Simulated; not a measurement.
**AlNH (quartet): wB97X-V, wB97M-V, B2PLYP over a scan of the scale of all distances, 6-31G**

How well do these functionals follow the top wave-function level for AlNH (quartet) over a scan of the scale of all distances?

Program: an electronic-structure code, Gaussian basis. Level of theory: 6-31G, all electrons in the functionals, frozen cores in the correlation of double hybrids and RPA. These are calculated values, not measurements.

Plan: wB97X-V, wB97M-V, B2PLYP, at 0.870; 1.000; 1.103; 1.295; 1.494; 1.730; 2.023; 2.397.

19 further runs of the same task are left out: 3 for a known fault of the program, 11 that didn't finish, 5 set aside as unsound or not needed.

## Step 1: What is computed

The geometry derives from a PBE0/def2-TZVP stationary point (not a proven minimum). All distances are scaled together.

3 atoms, charge 0, spin multiplicity 4.

Atoms are counted from 1 here; the program's logs count them from 0.

Bond lengths: Al1–N2 1.909 Å, N2–H3 1.029 Å. Angles: Al1–N2–H3 108.4°.

Coordinates:

| atom | x (Å) | y (Å) | z (Å) |
| --- | --- | --- | --- |
| Al1 | 0.0000 | -0.0319 | 0.6899 |
| N2 | 0.0000 | 0.1209 | -1.2129 |
| H3 | 0.0000 | -0.8261 | -1.6143 |

No dispersion term is added; wB97X-V, wB97M-V hold VV10 nonlocal correlation.

The geometry shown and the zero of energy belong to the point 1.000. The yardstick, FCI, and other wave-function levels (R restricted, U unrestricted, valence and pair active spaces) come from earlier runs.

## Step 2: wB97X-V, 0.870

in.yaml reads:

```yaml
crystal:
  periodic: [false, false, false]
  atoms:
    - {symbol: Al, position_ang: [0.000000, -0.027742, 0.600254]}
    - {symbol: N, position_ang: [0.000000, 0.105160, -1.055225]}
    - {symbol: H, position_ang: [0.000000, -0.718728, -1.404414]}
basis:
  gaussian: {orbitals: 6-31G}
magnetization: {spin_polarized: true, initial_magnetization: 3}
hamiltonian: {xc: {name: wB97X-V}}
```

The run is started by

```console
> dft run in.yaml --threads 1 --pin off --events-out ev --progress --plain --max-ram 2393MiB
```

What it wrote (excerpt; [...] marks lines left out):

```text
Functional definition: wB97X-V
  name "wB97X-V"
  cite "Mardirossian & Head-Gordon, Phys. Chem. Chem. Phys. 16, 9904 (2014) doi:10.1039/C3CP54374A"
  cite "Becke, J. Chem. Phys. 107, 8554 (1997) doi:10.1063/1.475007"
  cite "Vydrov & Van Voorhis, J. Chem. Phys. 133, 244103 (2010) doi:10.1063/1.3521275"
[...]
      + integral(e_c_pw_opposite_spin*poly(b97_u_opposite, cos0, cos1)) + vv10(b, c)
303 factors; integrals over basis functions are off by at most 3.0e-4 eV
121 factors; integrals over basis functions are off by at most 3.9e-6 eV
[...]
mean field -8093.68292635 eV, -297.4373614481 hartree, gradient 4.3e-6 eV, S^2 3.753549; 2 other end points of the search recorded, 0 dependent functions left out
reference -8093.68292792 eV, -297.4373615056 hartree; 12, 9 occupied and 12, 15 virtual orbitals, 303 factors
Total energy: -8093.68292792 eV, -297.4373615056 hartree
```

Wall time 5.5 s (1 thread of Arm Neoverse V2, shared host).

From the report: ⟨S²⟩ of the determinant 3.754 (pure quartet: 3.75).

## Step 3: wB97X-V, 1.000

in.yaml reads:

```yaml
crystal:
  periodic: [false, false, false]
  atoms:
    - {symbol: Al, position_ang: [0.000000, -0.031887, 0.689947]}
    - {symbol: N, position_ang: [0.000000, 0.120874, -1.212902]}
    - {symbol: H, position_ang: [0.000000, -0.826124, -1.614269]}
basis:
  gaussian: {orbitals: 6-31G}
magnetization: {spin_polarized: true, initial_magnetization: 3}
hamiltonian: {xc: {name: wB97X-V}}
```

Launched as before.

What it wrote (excerpt; [...] marks lines left out):

```text
Functional definition: wB97X-V
  name "wB97X-V"
  cite "Mardirossian & Head-Gordon, Phys. Chem. Chem. Phys. 16, 9904 (2014) doi:10.1039/C3CP54374A"
  cite "Becke, J. Chem. Phys. 107, 8554 (1997) doi:10.1063/1.475007"
  cite "Vydrov & Van Voorhis, J. Chem. Phys. 133, 244103 (2010) doi:10.1063/1.3521275"
[...]
      + integral(e_c_pw_opposite_spin*poly(b97_u_opposite, cos0, cos1)) + vv10(b, c)
302 factors; integrals over basis functions are off by at most 2.8e-4 eV
121 factors; integrals over basis functions are off by at most 2.7e-6 eV
[...]
mean field -8095.27343333 eV, -297.4958115013 hartree, gradient 4.1e-6 eV, S^2 3.760131; 2 other end points of the search recorded, 0 dependent functions left out
reference -8095.27343465 eV, -297.4958115500 hartree; 12, 9 occupied and 12, 15 virtual orbitals, 302 factors
Total energy: -8095.27343465 eV, -297.4958115500 hartree
```

Wall time 4.8 s (1 thread of Arm Neoverse V2, shared host).

From the report: ⟨S²⟩ of the determinant 3.760 (pure quartet: 3.75).

## Step 4: wB97X-V, 1.103

in.yaml reads:

```yaml
crystal:
  periodic: [false, false, false]
  atoms:
    - {symbol: Al, position_ang: [0.000000, -0.035171, 0.761012]}
    - {symbol: N, position_ang: [0.000000, 0.133324, -1.337831]}
    - {symbol: H, position_ang: [0.000000, -0.911215, -1.780538]}
basis:
  gaussian: {orbitals: 6-31G}
magnetization: {spin_polarized: true, initial_magnetization: 3}
hamiltonian: {xc: {name: wB97X-V}}
```

Same command.

What it wrote (excerpt; [...] marks lines left out):

```text
Functional definition: wB97X-V
  name "wB97X-V"
  cite "Mardirossian & Head-Gordon, Phys. Chem. Chem. Phys. 16, 9904 (2014) doi:10.1039/C3CP54374A"
  cite "Becke, J. Chem. Phys. 107, 8554 (1997) doi:10.1063/1.475007"
  cite "Vydrov & Van Voorhis, J. Chem. Phys. 133, 244103 (2010) doi:10.1063/1.3521275"
[...]
      + integral(e_c_pw_opposite_spin*poly(b97_u_opposite, cos0, cos1)) + vv10(b, c)
302 factors; integrals over basis functions are off by at most 2.6e-4 eV
121 factors; integrals over basis functions are off by at most 3.3e-6 eV
[...]
mean field -8095.23444945 eV, -297.4943788701 hartree, gradient 6.7e-6 eV, S^2 3.770154; 1 other end points of the search recorded, 0 dependent functions left out
reference -8095.23445040 eV, -297.4943789051 hartree; 12, 9 occupied and 12, 15 virtual orbitals, 302 factors
Total energy: -8095.23445040 eV, -297.4943789051 hartree
```

Wall time 4.8 s (1 thread of Arm Neoverse V2, shared host).

From the report: ⟨S²⟩ of the determinant 3.770 (pure quartet: 3.75).

From 1.000: +3.8 kJ/mol.

## Step 5: wB97X-V, 1.295

in.yaml reads:

```yaml
crystal:
  periodic: [false, false, false]
  atoms:
    - {symbol: Al, position_ang: [0.000000, -0.041294, 0.893482]}
    - {symbol: N, position_ang: [0.000000, 0.156532, -1.570708]}
    - {symbol: H, position_ang: [0.000000, -1.069831, -2.090478]}
basis:
  gaussian: {orbitals: 6-31G}
magnetization: {spin_polarized: true, initial_magnetization: 3}
hamiltonian: {xc: {name: wB97X-V}}
```

Same command.

What it wrote (excerpt; [...] marks lines left out):

```text
Functional definition: wB97X-V
  name "wB97X-V"
  cite "Mardirossian & Head-Gordon, Phys. Chem. Chem. Phys. 16, 9904 (2014) doi:10.1039/C3CP54374A"
  cite "Becke, J. Chem. Phys. 107, 8554 (1997) doi:10.1063/1.475007"
  cite "Vydrov & Van Voorhis, J. Chem. Phys. 133, 244103 (2010) doi:10.1063/1.3521275"
[...]
      + integral(e_c_pw_opposite_spin*poly(b97_u_opposite, cos0, cos1)) + vv10(b, c)
302 factors; integrals over basis functions are off by at most 2.7e-4 eV
121 factors; integrals over basis functions are off by at most 5.0e-6 eV
[...]
mean field -8094.36100426 eV, -297.4622803514 hartree, gradient 2.6e-6 eV, S^2 3.780229; 3 other end points of the search recorded, 0 dependent functions left out
reference -8094.36100474 eV, -297.4622803692 hartree; 12, 9 occupied and 12, 15 virtual orbitals, 302 factors
Total energy: -8094.36100474 eV, -297.4622803692 hartree
```

Wall time 6.5 s (1 thread of Arm Neoverse V2, shared host).

From the report: ⟨S²⟩ of the determinant 3.780 (pure quartet: 3.75).

From 1.000: +88.0 kJ/mol.

## Step 6: wB97X-V, 1.494

in.yaml reads:

```yaml
crystal:
  periodic: [false, false, false]
  atoms:
    - {symbol: Al, position_ang: [0.000000, -0.047639, 1.030781]}
    - {symbol: N, position_ang: [0.000000, 0.180586, -1.812075]}
    - {symbol: H, position_ang: [0.000000, -1.234229, -2.411718]}
basis:
  gaussian: {orbitals: 6-31G}
magnetization: {spin_polarized: true, initial_magnetization: 3}
hamiltonian: {xc: {name: wB97X-V}}
```

The command is unchanged.

What it wrote (excerpt; [...] marks lines left out):

```text
Functional definition: wB97X-V
  name "wB97X-V"
  cite "Mardirossian & Head-Gordon, Phys. Chem. Chem. Phys. 16, 9904 (2014) doi:10.1039/C3CP54374A"
  cite "Becke, J. Chem. Phys. 107, 8554 (1997) doi:10.1063/1.475007"
  cite "Vydrov & Van Voorhis, J. Chem. Phys. 133, 244103 (2010) doi:10.1063/1.3521275"
[...]
      + integral(e_c_pw_opposite_spin*poly(b97_u_opposite, cos0, cos1)) + vv10(b, c)
302 factors; integrals over basis functions are off by at most 2.6e-4 eV
121 factors; integrals over basis functions are off by at most 1.0e-5 eV
[...]
mean field -8093.36483720 eV, -297.4256718875 hartree, gradient 3.7e-6 eV, S^2 3.831639; 3 other end points of the search recorded, 0 dependent functions left out
reference -8093.36483753 eV, -297.4256718994 hartree; 12, 9 occupied and 12, 15 virtual orbitals, 302 factors
Total energy: -8093.36483753 eV, -297.4256718994 hartree
```

It took 9 s on 1 thread of Arm Neoverse V2, shared host.

From the report: ⟨S²⟩ of the determinant 3.832 (pure quartet: 3.75).

From 1.000: +184.2 kJ/mol.

## Step 7: wB97X-V, 1.730

in.yaml reads:

```yaml
crystal:
  periodic: [false, false, false]
  atoms:
    - {symbol: Al, position_ang: [0.000000, -0.055165, 1.193609]}
    - {symbol: N, position_ang: [0.000000, 0.209112, -2.098320]}
    - {symbol: H, position_ang: [0.000000, -1.429195, -2.792685]}
basis:
  gaussian: {orbitals: 6-31G}
magnetization: {spin_polarized: true, initial_magnetization: 3}
hamiltonian: {xc: {name: wB97X-V}}
```

Same command.

What it wrote (excerpt; [...] marks lines left out):

```text
Functional definition: wB97X-V
  name "wB97X-V"
  cite "Mardirossian & Head-Gordon, Phys. Chem. Chem. Phys. 16, 9904 (2014) doi:10.1039/C3CP54374A"
  cite "Becke, J. Chem. Phys. 107, 8554 (1997) doi:10.1063/1.475007"
  cite "Vydrov & Van Voorhis, J. Chem. Phys. 133, 244103 (2010) doi:10.1063/1.3521275"
[...]
      + integral(e_c_pw_opposite_spin*poly(b97_u_opposite, cos0, cos1)) + vv10(b, c)
302 factors; integrals over basis functions are off by at most 2.5e-4 eV
121 factors; integrals over basis functions are off by at most 9.0e-6 eV
[...]
mean field -8092.48404380 eV, -297.3933033269 hartree, gradient 9.8e-6 eV, S^2 4.155103; 3 other end points of the search recorded, 0 dependent functions left out
reference -8092.48404424 eV, -297.3933033431 hartree; 12, 9 occupied and 12, 15 virtual orbitals, 302 factors
Total energy: -8092.48404424 eV, -297.3933033431 hartree
```

Run time: 9 s. Hardware: 1 thread of Arm Neoverse V2, shared host.

From the report: ⟨S²⟩ of the determinant 4.155 (pure quartet: 3.75).

From 1.000: +269.1 kJ/mol.

## Step 8: wB97X-V, 2.023

in.yaml reads:

```yaml
crystal:
  periodic: [false, false, false]
  atoms:
    - {symbol: Al, position_ang: [0.000000, -0.064508, 1.395763]}
    - {symbol: N, position_ang: [0.000000, 0.244528, -2.453700]}
    - {symbol: H, position_ang: [0.000000, -1.671249, -3.265666]}
basis:
  gaussian: {orbitals: 6-31G}
magnetization: {spin_polarized: true, initial_magnetization: 3}
hamiltonian: {xc: {name: wB97X-V}}
```

Launched as before.

What it wrote (excerpt; [...] marks lines left out):

```text
Functional definition: wB97X-V
  name "wB97X-V"
  cite "Mardirossian & Head-Gordon, Phys. Chem. Chem. Phys. 16, 9904 (2014) doi:10.1039/C3CP54374A"
  cite "Becke, J. Chem. Phys. 107, 8554 (1997) doi:10.1063/1.475007"
  cite "Vydrov & Van Voorhis, J. Chem. Phys. 133, 244103 (2010) doi:10.1063/1.3521275"
[...]
      + integral(e_c_pw_opposite_spin*poly(b97_u_opposite, cos0, cos1)) + vv10(b, c)
302 factors; integrals over basis functions are off by at most 2.2e-4 eV
121 factors; integrals over basis functions are off by at most 2.0e-5 eV
[...]
mean field -8091.97087190 eV, -297.3744446076 hartree, gradient 3.7e-6 eV, S^2 4.506912; 7 other end points of the search recorded, 0 dependent functions left out
reference -8091.97087254 eV, -297.3744446312 hartree; 12, 9 occupied and 12, 15 virtual orbitals, 302 factors
Total energy: -8091.97087254 eV, -297.3744446312 hartree
```

Run time: 22 s. Hardware: 1 thread of Arm Neoverse V2, shared host.

From the report: ⟨S²⟩ of the determinant 4.507 (pure quartet: 3.75). The determinant is far from a pure spin state, so its energy mixes those of several spin states (harmless only where they are near-degenerate, as at dissociation).

From 1.000: +318.6 kJ/mol.

## Step 9: wB97X-V, 2.397

in.yaml reads:

```yaml
crystal:
  periodic: [false, false, false]
  atoms:
    - {symbol: Al, position_ang: [0.000000, -0.076433, 1.653803]}
    - {symbol: N, position_ang: [0.000000, 0.289735, -2.907326]}
    - {symbol: H, position_ang: [0.000000, -1.980219, -3.869402]}
basis:
  gaussian: {orbitals: 6-31G}
magnetization: {spin_polarized: true, initial_magnetization: 3}
hamiltonian: {xc: {name: wB97X-V}}
```

Launched as before.

What it wrote (excerpt; [...] marks lines left out):

```text
Functional definition: wB97X-V
  name "wB97X-V"
  cite "Mardirossian & Head-Gordon, Phys. Chem. Chem. Phys. 16, 9904 (2014) doi:10.1039/C3CP54374A"
  cite "Becke, J. Chem. Phys. 107, 8554 (1997) doi:10.1063/1.475007"
  cite "Vydrov & Van Voorhis, J. Chem. Phys. 133, 244103 (2010) doi:10.1063/1.3521275"
[...]
      + integral(e_c_pw_opposite_spin*poly(b97_u_opposite, cos0, cos1)) + vv10(b, c)
304 factors; integrals over basis functions are off by at most 3.1e-4 eV
121 factors; integrals over basis functions are off by at most 2.4e-5 eV
[...]
mean field -8091.74430129 eV, -297.3661182910 hartree, gradient 2.5e-6 eV, S^2 4.680833; 7 other end points of the search recorded, 0 dependent functions left out
reference -8091.74430216 eV, -297.3661183230 hartree; 12, 9 occupied and 12, 15 virtual orbitals, 304 factors
Total energy: -8091.74430216 eV, -297.3661183230 hartree
```

Wall time 45 s (1 thread of Arm Neoverse V2, shared host).

From the report: ⟨S²⟩ of the determinant 4.681 (pure quartet: 3.75). The determinant is far from a pure spin state, so its energy mixes those of several spin states (harmless only where they are near-degenerate, as at dissociation).

From 1.000: +340.5 kJ/mol.

## Step 10: wB97M-V, 0.870

in.yaml reads:

```yaml
crystal:
  periodic: [false, false, false]
  atoms:
    - {symbol: Al, position_ang: [0.000000, -0.027742, 0.600254]}
    - {symbol: N, position_ang: [0.000000, 0.105160, -1.055225]}
    - {symbol: H, position_ang: [0.000000, -0.718728, -1.404414]}
basis:
  gaussian: {orbitals: 6-31G}
magnetization: {spin_polarized: true, initial_magnetization: 3}
hamiltonian: {xc: {name: wB97M-V}}
output: {orbitals: {seedname: orbitals}}
```

Same command.

What it wrote (excerpt; [...] marks lines left out):

```text
Functional definition: wB97M-V
  name "wB97M-V"
  cite "Mardirossian & Head-Gordon, J. Chem. Phys. 144, 214110 (2016) doi:10.1063/1.4952647"
  cite "Becke, J. Chem. Phys. 107, 8554 (1997) doi:10.1063/1.475007"
  cite "Vydrov & Van Voorhis, J. Chem. Phys. 133, 244103 (2010) doi:10.1063/1.3521275"
  # Of w^i u^j: cxij and so on, Table III.
[...]
  gx(w, u) = 1 - cx + cx01*u + cx10*w
[...]
303 factors; integrals over basis functions are off by at most 3.0e-4 eV
121 factors; integrals over basis functions are off by at most 3.9e-6 eV
[...]
mean field -8094.48053498 eV, -297.4666730244 hartree, gradient 3.8e-6 eV, S^2 3.753365; 2 other end points of the search recorded, 0 dependent functions left out
reference -8094.48056835 eV, -297.4666742508 hartree; 12, 9 occupied and 12, 15 virtual orbitals, 303 factors
Total energy: -8094.48056835 eV, -297.4666742508 hartree
```

It took 6 s on 1 thread of Arm Neoverse V2, shared host.

From the report: ⟨S²⟩ of the determinant 3.753 (pure quartet: 3.75).

## Step 11: wB97M-V, 1.000

in.yaml reads:

```yaml
crystal:
  periodic: [false, false, false]
  atoms:
    - {symbol: Al, position_ang: [0.000000, -0.031887, 0.689947]}
    - {symbol: N, position_ang: [0.000000, 0.120874, -1.212902]}
    - {symbol: H, position_ang: [0.000000, -0.826124, -1.614269]}
basis:
  gaussian: {orbitals: 6-31G}
magnetization: {spin_polarized: true, initial_magnetization: 3}
hamiltonian: {xc: {name: wB97M-V}}
output: {orbitals: {seedname: orbitals}}
```

Same command.

What it wrote (excerpt; [...] marks lines left out):

```text
Functional definition: wB97M-V
  name "wB97M-V"
  cite "Mardirossian & Head-Gordon, J. Chem. Phys. 144, 214110 (2016) doi:10.1063/1.4952647"
  cite "Becke, J. Chem. Phys. 107, 8554 (1997) doi:10.1063/1.475007"
  cite "Vydrov & Van Voorhis, J. Chem. Phys. 133, 244103 (2010) doi:10.1063/1.3521275"
  # Of w^i u^j: cxij and so on, Table III.
[...]
  gx(w, u) = 1 - cx + cx01*u + cx10*w
[...]
302 factors; integrals over basis functions are off by at most 2.8e-4 eV
121 factors; integrals over basis functions are off by at most 2.7e-6 eV
[...]
mean field -8096.06204297 eV, -297.5247923711 hartree, gradient 3.5e-6 eV, S^2 3.759571; 2 other end points of the search recorded, 0 dependent functions left out
reference -8096.06207589 eV, -297.5247935810 hartree; 12, 9 occupied and 12, 15 virtual orbitals, 302 factors
Total energy: -8096.06207589 eV, -297.5247935810 hartree
```

Wall time 5.5 s (1 thread of Arm Neoverse V2, shared host).

From the report: ⟨S²⟩ of the determinant 3.760 (pure quartet: 3.75).

## Step 12: wB97M-V, 1.103

in.yaml reads:

```yaml
crystal:
  periodic: [false, false, false]
  atoms:
    - {symbol: Al, position_ang: [0.000000, -0.035171, 0.761012]}
    - {symbol: N, position_ang: [0.000000, 0.133324, -1.337831]}
    - {symbol: H, position_ang: [0.000000, -0.911215, -1.780538]}
basis:
  gaussian: {orbitals: 6-31G}
magnetization: {spin_polarized: true, initial_magnetization: 3}
hamiltonian: {xc: {name: wB97M-V}}
output: {orbitals: {seedname: orbitals}}
```

Launched as before.

What it wrote:

```text
Functional definition: wB97M-V
  name "wB97M-V"
  cite "Mardirossian & Head-Gordon, J. Chem. Phys. 144, 214110 (2016) doi:10.1063/1.4952647"
  cite "Becke, J. Chem. Phys. 107, 8554 (1997) doi:10.1063/1.475007"
  cite "Vydrov & Van Voorhis, J. Chem. Phys. 133, 244103 (2010) doi:10.1063/1.3521275"
  # Of w^i u^j: cxij and so on, Table III.
  parameter omega = 0.3/bohr
  parameter cx = 0.15
  parameter cx01 = 1.007
  parameter cx10 = 0.259
  parameter css00 = 0.443
  parameter css04 = -1.437
  parameter css10 = -4.535
  parameter css20 = -3.390
  parameter css43 = 4.278
  parameter cos00 = 1.000
  parameter cos10 = 1.358
  parameter cos20 = 2.924
  parameter cos21 = -8.812
  parameter cos60 = -1.390
  parameter cos61 = 9.142
  parameter b = 6.0
  parameter c = 0.01
  gx(w, u) = 1 - cx + cx01*u + cx10*w
  gss(w, u) = css00 + css04*u^4 + css10*w + css20*w^2 + css43*w^4*u^3
  gos(w, u) = cos00 + cos10*w + (cos20 + cos21*u)*w^2 + (cos60 + cos61*u)*w^6
  exchange = spin_sum(e_x_unif_sr(omega)*gx(b97_w, b97_u_x)) + cx*exact_x_sr(omega) + exact_x_lr(omega)
  correlation = spin_sum(e_c_pw_mod_same_spin*gss(b97_w, b97_u_same))
      + integral(e_c_pw_mod_opposite_spin*gos(b97_w_opposite, b97_u_opposite)) + vv10(b, c)
302 factors; integrals over basis functions are off by at most 2.6e-4 eV
121 factors; integrals over basis functions are off by at most 3.3e-6 eV
mean field evaluation 1: about -8094.9941 eV, gradient 1.3e1 eV
mean field evaluation 2: about -8095.1876 eV, gradient 1.3e1 eV
mean field evaluation 4: about -8096.0001 eV, gradient 8.5e-1 eV
mean field evaluation 8: about -8096.0362 eV, gradient 7.2e-2 eV
mean field evaluation 16: about -8096.0365 eV, gradient 5.6e-4 eV
mean field evaluation 32: about -8096.0365 eV, gradient 5.8e-6 eV
mean field -8096.03647532 eV, -297.5238527773 hartree, gradient 5.8e-6 eV, S^2 3.767898; 1 other end points of the search recorded, 0 dependent functions left out
reference -8096.03650799 eV, -297.5238539782 hartree; 12, 9 occupied and 12, 15 virtual orbitals, 302 factors
Total energy: -8096.03650799 eV, -297.5238539782 hartree
```

It took 6 s on 1 thread of Arm Neoverse V2, shared host.

From the report: ⟨S²⟩ of the determinant 3.768 (pure quartet: 3.75).

From 1.000: +2.5 kJ/mol.

(Continued in part 2 of 3.)
